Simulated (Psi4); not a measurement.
# C4H6 (Bicyclo[1.1.0]butane): B3LYP/6-31G(d) (spherical functions), part 2 of 2

Psi4 1.11.

## (3) The distorted shape at the same level

File c4h6.xyz:

```xyz
10
C4H6
C     -0.435736     0.621911     0.304974
C     -0.415456    -0.857899     0.471444
C      0.298944    -0.918659     1.776774
C      0.826914    -0.081579     0.663884
H     -0.581140     1.306650    -1.520300
H     -0.934436     1.233231     1.058364
H     -0.636166    -1.639649    -0.236666
H     -0.142086    -0.428249     2.645684
H      0.836594    -1.835099     2.001684
H      1.764184    -0.139629     0.135264
```

File c4h6_ase.py:

```python
import numpy as np
from ase.calculators.psi4 import Psi4
from ase.io import read

a = read('c4h6.xyz')
calc = Psi4(atoms=a, method='b3lyp', basis='6-31G*', memory='1600MB', num_threads=1, charge=0, multiplicity=1, label='psi4-calc')
calc.psi4.set_options({'puream': True, 'e_convergence': 1e-09, 'd_convergence': 1e-08, 'scf_type': 'pk', 'dft_radial_points': 99, 'dft_spherical_points': 590})
a.calc = calc

forces = a.get_forces()
print(f'energy: {a.get_potential_energy():.6f} eV')
print('forces / eV A^-1')
print(np.round(forces, 5))
```

On the command line:

```
$ python c4h6_ase.py
```

psi4-calc.dat:

```text
gradient() will perform analytic gradient computation.

   => Loading Basis Set <=

    Name: 6-31G*
    Role: ORBITAL
    Keyword: BASIS

         ---------------------------------------------------------
                                   SCF
                              RKS Reference
                        1 Threads,   1525 MiB Core
         ---------------------------------------------------------

  ==> Geometry <==

    Molecular point group: c1
    Full point group: C1

    Geometry (in Angstrom), charge = 0, multiplicity = 1:

       Center              X                  Y                   Z               Mass
    ------------   -----------------  -----------------  -----------------  -----------------
         C           -0.502443628844     0.924411251532    -0.485466524646    12.000000000000
         C           -0.482163628844    -0.555398748468    -0.318996524646    12.000000000000
         C            0.232236371156    -0.616158748468     0.986333475354    12.000000000000
         C            0.760206371156     0.220921251532    -0.126556524646    12.000000000000
         H           -0.647847628844     1.609150251532    -2.310740524646     1.007825032230
         H           -1.001143628844     1.535731251532     0.267923475354     1.007825032230
         H           -0.702873628844    -1.337148748468    -1.027106524646     1.007825032230
         H           -0.208793628844    -0.125748748468     1.855243475354     1.007825032230
         H            0.769886371156    -1.532598748468     1.211243475354     1.007825032230
         H            1.697476371156     0.162871251532    -0.655176524646     1.007825032230

  Running in c1 symmetry.

  Rotational constants: A =      0.58026  B =      0.29175  C =      0.26699 [cm^-1]
  Rotational constants: A =  17395.77017  B =   8746.58670  C =   8004.04842 [MHz]
  Nuclear repulsion =  114.547082815077303

  Charge       = 0
  Multiplicity = 1
  Electrons    = 30
  Nalpha       = 15
  Nbeta        = 15

  ==> Algorithm <==

  SCF Algorithm Type is PK.
  DIIS enabled.
  MOM disabled.
  Fractional occupation disabled.
  Guess Type is SAD.
  Energy threshold   = 1.00e-09
  Density threshold  = 1.00e-08
  Integral threshold = 1.00e-12

  ==> Primary Basis <==

  Basis Set: 6-31G*
    Blend: 6-31G*
    Number of shells: 36
    Number of basis functions: 68
    Number of Cartesian functions: 72
    Spherical Harmonics?: true
    Max angular momentum: 2

  ==> DFT Potential <==

   => LibXC <=

    Version 7.1.2

   => Composite Functional: B3LYP <=

    B3LYP Hyb-GGA Exchange-Correlation Functional

    Deriv               =              1
    GGA                 =           TRUE
    Meta                =          FALSE

    Exchange Hybrid     =           TRUE
    MP2 Hybrid          =          FALSE

   => Exchange Functionals <=

    0.0800   Slater exchange
    0.7200         Becke 88

   => Exact (HF) Exchange <=

    0.2000               HF

   => Correlation Functionals <=

    0.1900   Vosko, Wilk & Nusair (VWN5_RPA)
    0.8100   Lee, Yang & Parr

   => LibXC Density Thresholds  <==

    XC_HYB_GGA_XC_B3LYP:  1.00E-15

   => Molecular Quadrature <=

    Radial Scheme          =       TREUTLER
    Pruning Scheme         =           NONE
    Nuclear Scheme         =       TREUTLER

    Blocking Scheme        =         OCTREE
    BS radius alpha        =              1
    Pruning alpha          =              1
    Radial Points          =             99
    Spherical Points       =            590
    Total Points           =         547424
    Total Blocks           =           3871
    Max Points             =            256
    Max Functions          =             68
    Weights Tolerance      =       1.00E-15

  ==> Integral Setup <==

  Using in-core PK algorithm.
   Calculation information:
      Number of atoms:                  10
      Number of AO shells:              36
      Number of primitives:             84
      Number of atomic orbitals:        72
      Number of basis functions:        68

      Integral cutoff                 1.00e-12
      Number of threads:                 1

  Performing in-core PK
  Using 5506062 doubles for integral storage.
  We computed 219375 shell quartets total.
  Whereas there are 222111 unique shell quartets.

  ==> DiskJK: Disk-Based J/K Matrices <==

    J tasked:                  Yes
    K tasked:                  Yes
    wK tasked:                  No
    Memory [MiB]:              163
    Schwarz Cutoff:          1E-12

  Cached 50.0% of DFT collocation blocks in 0.482 [GiB].

  Minimum eigenvalue in the overlap matrix is 3.8508679746E-03.
  Reciprocal condition number of the overlap matrix is 6.6548761771E-04.
    Using symmetric orthogonalization.

  ==> Pre-Iterations <==

  SCF Guess: Superposition of Atomic Densities via on-the-fly atomic UHF (no occupation information).

   -------------------------
    Irrep   Nso     Nmo
   -------------------------
     A         68      68
   -------------------------
    Total      68      68
   -------------------------

  ==> Iterations <==

                        Total Energy        Delta E     RMS |[F,P]|

   @RKS iter SAD:  -155.61335180574713   -1.55613e+02   0.00000e+00
   @RKS iter   1:  -155.40405176360417    2.09300e-01   1.17837e-02 DIIS/ADIIS
   @RKS iter   2:  -154.90179637852401    5.02255e-01   1.74419e-02 DIIS/ADIIS
   @RKS iter   3:  -155.81662562071426   -9.14829e-01   7.87371e-04 DIIS/ADIIS
   @RKS iter   4:  -155.81687807070296   -2.52450e-04   6.86424e-04 DIIS/ADIIS
   @RKS iter   5:  -155.81814185520648   -1.26378e-03   1.65896e-04 DIIS/ADIIS
   @RKS iter   6:  -155.81820289549466   -6.10403e-05   4.52252e-05 DIIS
   @RKS iter   7:  -155.81820798214076   -5.08665e-06   1.31237e-05 DIIS
   @RKS iter   8:  -155.81820838148155   -3.99341e-07   2.66629e-06 DIIS
   @RKS iter   9:  -155.81820840283089   -2.13493e-08   1.71763e-07 DIIS
   @RKS iter  10:  -155.81820840298599   -1.55097e-10   5.70766e-08 DIIS
   @RKS iter  11:  -155.81820840300313   -1.71383e-11   2.37417e-08 DIIS
   @RKS iter  12:  -155.81820840300537   -2.24532e-12   4.13609e-09 DIIS
  Energy and wave function converged.

  ==> Post-Iterations <==

   Electrons on quadrature grid:
      Ntotal   =   29.9999994350 ; deviation = -5.650e-07

    Orbital Energies [Eh]
    ---------------------

    Doubly Occupied:

       1A    -10.242009     2A    -10.201346     3A    -10.200877
       4A    -10.200675     5A     -0.936573     6A     -0.681388
       7A     -0.579483     8A     -0.578612     9A     -0.504402
      10A     -0.443053    11A     -0.417941    12A     -0.332698
      13A     -0.318616    14A     -0.289052    15A     -0.248784

    Virtual:

      16A     -0.059590    17A      0.096511    18A      0.112115
      19A      0.133974    20A      0.155501    21A      0.159478
      22A      0.184736    23A      0.192446    24A      0.255717
      25A      0.263562    26A      0.274009    27A      0.508550
      28A      0.524641    29A      0.536415    30A      0.572144
      31A      0.603182    32A      0.607564    33A      0.632910
      34A      0.671040    35A      0.690610    36A      0.698145
      37A      0.701544    38A      0.751965    39A      0.828055
      40A      0.852241    41A      0.887266    42A      0.910785
      43A      0.912434    44A      0.935658    45A      1.082469
      46A      1.202905    47A      1.204485    48A      1.469871
      49A      1.557406    50A      1.572828    51A      1.631857
      52A      1.712065    53A      1.820325    54A      1.822667
      55A      1.930482    56A      1.988227    57A      1.991600
      58A      2.079955    59A      2.171887    60A      2.343469
      61A      2.366242    62A      2.402578    63A      2.494809
      64A      2.582916    65A      2.611110    66A      2.635193
      67A      2.775658    68A      2.778875

    Final Occupation by Irrep:
              A
    DOCC [    15 ]
    NA   [    15 ]
    NB   [    15 ]

  @RKS Final Energy:  -155.81820840300537

   => Energetics <=

    Nuclear Repulsion Energy =            114.5470828150773031
    One-Electron Energy =                -434.5196984981953960
    Two-Electron Energy =                 183.4280834439147725
    DFT Exchange-Correlation Energy =     -19.2736761638020759
    Empirical Dispersion Energy =           0.0000000000000000
    VV10 Nonlocal Energy =                  0.0000000000000000
    Total Energy =                       -155.8182084030053716

Computation Completed

Properties will be evaluated at   0.000000,   0.000000,   0.000000 [a0]

Properties computed using the SCF density matrix

 Multipole Moments:

 ------------------------------------------------------------------------------------
     Multipole            Electronic (a.u.)      Nuclear  (a.u.)        Total (a.u.)
 ------------------------------------------------------------------------------------

 L = 1.  Multiply by 2.5417464519 to convert [e a0] to [Debye]
 Dipole X            :          0.3160929           -0.0874619            0.2286310
 Dipole Y            :         -0.7117723            0.2927309           -0.4190414
 Dipole Z            :          0.8319092           -0.6174297            0.2144795
 Magnitude           :                                                    0.5233252

 ------------------------------------------------------------------------------------

	total time  =         25 seconds =       0.42 minutes

         ------------------------------------------------------------
                                   SCF GRAD
         ------------------------------------------------------------

  ==> Geometry <==

    Molecular point group: c1
    Full point group: C1

    Geometry (in Angstrom), charge = 0, multiplicity = 1:

       Center              X                  Y                   Z               Mass
    ------------   -----------------  -----------------  -----------------  -----------------
         C           -0.502443628844     0.924411251532    -0.485466524646    12.000000000000
         C           -0.482163628844    -0.555398748468    -0.318996524646    12.000000000000
         C            0.232236371156    -0.616158748468     0.986333475354    12.000000000000
         C            0.760206371156     0.220921251532    -0.126556524646    12.000000000000
         H           -0.647847628844     1.609150251532    -2.310740524646     1.007825032230
         H           -1.001143628844     1.535731251532     0.267923475354     1.007825032230
         H           -0.702873628844    -1.337148748468    -1.027106524646     1.007825032230
         H           -0.208793628844    -0.125748748468     1.855243475354     1.007825032230
         H            0.769886371156    -1.532598748468     1.211243475354     1.007825032230
         H            1.697476371156     0.162871251532    -0.655176524646     1.007825032230

  Nuclear repulsion =  114.547082815077303

  ==> Basis Set <==

  Basis Set: 6-31G*
    Blend: 6-31G*
    Number of shells: 36
    Number of basis functions: 68
    Number of Cartesian functions: 72
    Spherical Harmonics?: true
    Max angular momentum: 2

  ==> DirectJKGrad: Integral-Direct SCF Gradients <==

    Gradient:                    1
    J tasked:                  Yes
    K tasked:                  Yes
    wK tasked:                  No
    Integrals threads:           1
    Schwarz Cutoff:          1E-12

  ==> DFT Potential <==

   => LibXC <=

    Version 7.1.2

   => Composite Functional: B3LYP <=

    B3LYP Hyb-GGA Exchange-Correlation Functional

    Deriv               =              1
    GGA                 =           TRUE
    Meta                =          FALSE

    Exchange Hybrid     =           TRUE
    MP2 Hybrid          =          FALSE

   => Exchange Functionals <=

    0.0800   Slater exchange
    0.7200         Becke 88

   => Exact (HF) Exchange <=

    0.2000               HF

   => Correlation Functionals <=

    0.1900   Vosko, Wilk & Nusair (VWN5_RPA)
    0.8100   Lee, Yang & Parr

   => LibXC Density Thresholds  <==

    XC_HYB_GGA_XC_B3LYP:  1.00E-15

   => Molecular Quadrature <=

    Radial Scheme          =       TREUTLER
    Pruning Scheme         =           NONE
    Nuclear Scheme         =       TREUTLER

    Blocking Scheme        =         OCTREE
    BS radius alpha        =              1
    Pruning alpha          =              1
    Radial Points          =             99
    Spherical Points       =            590
    Total Points           =         547424
    Total Blocks           =           3871
    Max Points             =            256
    Max Functions          =             68
    Weights Tolerance      =       1.00E-15

  -Total Gradient:
     Atom            X                  Y                   Z
    ------   -----------------  -----------------  -----------------
       1       -0.002016273567    -0.006455700724     0.039108849870
       2        0.014743372178     0.004616292730     0.014504977152
       3        0.002951203932    -0.003529170780    -0.004779142751
       4       -0.013362854759    -0.012952490759     0.010135177748
       5       -0.005455245748     0.026082576137    -0.070088674801
       6        0.005107319760    -0.011328889958     0.012741779839
       7        0.001908415266     0.001834276186     0.000790314238
       8        0.000187815433     0.000422202463    -0.002900057187
       9       -0.001492171350     0.002274127744     0.000386071484
      10       -0.002571593022    -0.000963014116     0.000099945140

	total time  =          7 seconds =       0.12 minutes
```

On the terminal:

```text
energy: -4240.029418 eV
forces / eV A^-1
[[ 0.10368  0.33197 -2.01106]
 [-0.75813 -0.23738 -0.74588]
 [-0.15176  0.18148  0.24575]
 [ 0.68715  0.66604 -0.52117]
 [ 0.28052 -1.34122  3.6041 ]
 [-0.26263  0.58255 -0.65521]
 [-0.09813 -0.09432 -0.04064]
 [-0.00966 -0.02171  0.14913]
 [ 0.07673 -0.11694 -0.01985]
 [ 0.13224  0.04952 -0.00514]]
```

Run time: 35 s. Hardware: 1 thread of Intel Xeon Platinum 8259CL at 2.50GHz (Skylake/Cascade Lake), shared host; peak memory 0.8 GiB.

## (4) Results

This closing draws on all 2 parts.

At B3LYP/6-31G* (spherical functions):

| quantity | value |
| --- | --- |
| first shape: total energy | -155.94496 Eh |
| first shape: dipole moment | 0.77 D |
| first shape: HOMO energy | -6.53 eV |
| first shape: LUMO energy | 2.86 eV |
| first shape: HOMO–LUMO gap | 9.40 eV |
| first shape: largest force on an atom | 0.494 eV/Å |
| distorted shape: total energy | -155.81821 Eh |
| distorted shape: dipole moment | 1.33 D |
| distorted shape: HOMO energy | -6.77 eV |
| distorted shape: LUMO energy | -1.62 eV |
| distorted shape: HOMO–LUMO gap | 5.15 eV |
| distorted shape: largest force on an atom | 3.856 eV/Å |
| energy change with the C1–H5 bond stretched from 1.086 to 1.955 Å | 3.449 eV |

What this shows: With the C1–H5 bond stretched from 1.086 to 1.955 Å the energy rises by 3.45 eV (333 kJ/mol). The first shape isn't relaxed at this level, so the change isn't measured from a minimum. A restricted reference can't describe the breaking bond well at this length. The largest force (first shape) is 0.49 eV/Å: the shape isn't a stationary point for this species at this level. Experiment gives 0.68 D for the dipole moment (NIST CCCBDB), so the computed value is 0.09 D (13 %) too high.
